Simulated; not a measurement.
Results of PBE0 (PAW) for rock-salt BaSe.

Numerical settings: plane-wave cutoff 460 eV, 8×8×8 k mesh, Fermi–Dirac smearing 0.01 eV, scalar-relativistic PAW data made under PBE.

A third-order Birch–Murnaghan fit to the energies gives V0 = 36.497 Å³/atom, B0 = 38.3 GPa, B′ = 4.4.

```
V (Å³/atom)  P (GPa)
-----------  -------
34.617         2.279
35.276         1.405
36.439         0.061
37.350             …
38.261             …
```

Problem. Estimate the withheld pressures from this fit; the answers are the runs' own values.

Solution. 
- 37.350, P (GPa): -0.841
- 38.261, P (GPa): -1.629

The formula P = (3/2) B0 (x^(7/3) − x^(5/3)) [1 + (3/4)(B′ − 4)(x^(2/3) − 1)] with x = V0/V meets the computed pressures within 0.01 GPa when these rounded values are put in.

Measured, for comparison: equilibrium volume per atom 35.85 Å³/atom (room temperature, no zero-point or thermal correction; as tabulated in Lucero et al. (2012), arXiv:1111.4515). Computed less measured: equilibrium volume per atom +1.8 %.

Spin–orbit coupling is not included.
